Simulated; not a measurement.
Where the default PAW files enter, the runs use the earlier of the program's two default sets.

**Ni: ordering temperature by several functionals**

```cif
data_Ni
_chemical_formula_sum 'Ni1'
_space_group_name_H-M_alt 'P 1'
_space_group_IT_number 1
_cell_length_a 2.45730
_cell_length_b 2.45730
_cell_length_c 2.45730
_cell_angle_alpha 60.000
_cell_angle_beta 60.000
_cell_angle_gamma 60.000
loop_
_space_group_symop_operation_xyz
  'x, y, z'
loop_
_atom_site_label
_atom_site_type_symbol
_atom_site_fract_x
_atom_site_fract_y
_atom_site_fract_z
_atom_site_occupancy
Ni1 Ni 0.00000 0.00000 0.00000 1
```

All levels run on one cell, taken as given; the pressures of the states tabled below differ: LDA -10, PBE 8, PBEsol -2 GPa.

All runs by the program (plane waves, PAW, no spin-orbit coupling). Each level starts from the same collinear signs and may move once to an order that its couplings favour. T is the Tyablikov value of a classical Heisenberg model on couplings at constrained moments; it is listed only where the order reached is stable and of the measured type (ferro-, ferri- or compensated antiferromagnetic; the pattern itself was not checked), and not for crystals whose measured order is non-collinear or of long period.

| level | largest site moment (μB, in a sphere of 0.41 times the shortest bond) | state reached | T (K) | rough cost of the first couplings against PBE (one kind of shared host) |
|---|---|---|---|---|
| LDA | 0.60 | ferromagnetic, metal | 450 | within a factor of 2 |
| PBE | 0.63 | ferromagnetic, metal | 500 | 1 |
| PBEsol | 0.63 | ferromagnetic, metal | 490 | within a factor of 2 |

### Question
How do these compare with the measured Curie temperature?

### Answer
Measured: 628 K (measured; M. Pajda, J. Kudrnovský, I. Turek et al., Physical review. B, Condensed matter (2001), arXiv:cond-mat/0007441). LDA gives 0.72 times that; PBE gives 0.79 times that; PBEsol gives 0.77 times that. Classical moments lower the value against quantum spins, most for small spins.

The program is an electronic-structure code.
